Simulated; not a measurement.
ZrSe₂ (CdI2 type, space group No. 164) is relaxed with plane-wave PAW PBE. What lattice parameters of the conventional cell result?

a = 3.801 Å, c = 6.890 Å.

Give the free coordinates with the occupied sites.

In one choice of origin and axes:

| atom | site | symmetry | x | y | z |
|---|---|---|---|---|---|
| Zr | 1a | -3m. | 0.0000 | 0.0000 | 0.0000 |
| Se | 2d | 3m. | 0.3333 | 0.6667 | 0.2296 |

Is it a metal or does it have a gap at this level?

A gap of 0.42 eV, indirect.

Measured, for comparison: gap (eV) 1.18 [fundamental, indirect; temperature not stated; sources disagree; as given in Miłosz Rybak, Tomasz Woźniak, Magdalena Birowska et al., Nanomaterials (2022), arXiv:2210.12074] against 0.42 (no spin–orbit coupling); a (Å) 3.770 [temperature not stated; as given in Torbjörn Björkman, The Journal of Chemical Physics (2014), arXiv:1406.2436] against 3.801; c (Å) 6.122 [temperature not stated; as given in Torbjörn Björkman, The Journal of Chemical Physics (2014), arXiv:1406.2436] against 6.890. The calculation is for a static lattice.

Space group P-3m1 (CdI2 type). Symmetry was held in the PBE relaxation. No spin polarisation was allowed. A crystal of weakly bound layers computed without a dispersion correction: the cell and the soft elastic constants depend strongly on that. Scalar-relativistic: spin–orbit coupling is off unless named, which matters more the heavier the elements.

Potentials: the later of the program's two PAW sets.
